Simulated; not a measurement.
With PBE (plane waves, PAW), TiRh in the L1₀ or tetragonal B2 structure (P4/mmm) relaxes to a = 2.966 Å, c = 3.407 Å. Against the elements it lies at -71 kJ/mol of atoms, with no fitted shifts.

Electronic character: metallic (no gap). Gap from PBE with spin–orbit coupling: none (metallic).

An equation-of-state fit gives a bulk modulus of 189 GPa. The relaxed-ion elastic constants in GPa are C11 = 267, C12 = 132, C13 = 165, C33 = 253, C44 = 55.1, C66 = 47.3. The elastic constants imply a Debye temperature near 341 K. The highest mode at Γ lies at 188 cm⁻¹. Bader charges are Ti +1.32, Rh -1.32 e.

Measured, for comparison: ΔH_f (eV/atom) -0.77 [room temperature; 298 K; as given in Amanda Wang, Ryan Kingsbury, Matthew McDermott et al., Scientific Reports (2021), doi:10.1038/s41598-021-94550-5] against -0.74. The calculation is for a static lattice.

The first step of the workflow began from a Materials Project structure, measured or hypothetical; the Crystallography Open Database files this formula in space group No. 123, but the cells were not matched. Whether it is the stable phase at ambient conditions was not checked. The PBE relaxation kept the symmetry of its start; of distortions, only those at the zone centre were tested. The run is not spin-polarised. As this level gives no gap, shear constants depend on the k-mesh and smearing (Fermi–Dirac, 0.1 eV here). As this level gives no gap, phonon frequencies hold no LO–TO term and depend on the k-mesh and smearing (Fermi–Dirac, 0.1 eV here). Axis ratios of metals converge slowly with the k-mesh, so a and c are less sure than the volume. The references are the lowest solids computed at this level, not always the standard phases. Scalar-relativistic: spin–orbit coupling is off unless named, which matters more the heavier the elements.

Potentials: the later of the program's two PAW sets.
